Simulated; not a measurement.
**Question.** TbN (rock salt, Fm-3m) is relaxed with the unnamed program at the r²SCAN level (PAW). What lattice parameters of the conventional cell result?

**Answer.** a = 4.896 Å.

**Question.** Is it a metal or does it have a gap at this level?

**Answer.** No gap at this level.

Measured, for comparison: a (Å) 4.922 [temperature not stated; as given in F. Natali, B.J. Ruck, N.O.V. Plank et al., Progress in Materials Science (2013), arXiv:1208.2410] against 4.896. The calculation is for a static lattice.

The workflow started from a Materials Project entry (that database holds measured and hypothetical structures alike); the Crystallography Open Database files this formula in space group No. 225, but the cells were not matched. Whether it is the stable phase at ambient conditions was not checked. The cell was relaxed with r²SCAN under the symmetry of its start; whether a distortion lowers the energy is not shown. The final state is ferromagnetic, chosen from 3 collinear starts compared on coarse meshes (ties went to the first, and starts can fall back to one state), not a proven ground state. The 4f shell is in the valence, and the state reached may lie above the lowest one. Other orbital occupations within this spin state were not tried. No Hubbard U is applied. Scalar-relativistic: spin–orbit coupling is off unless named, which matters more the heavier the elements.

Potentials: the later of the program's two PAW sets.
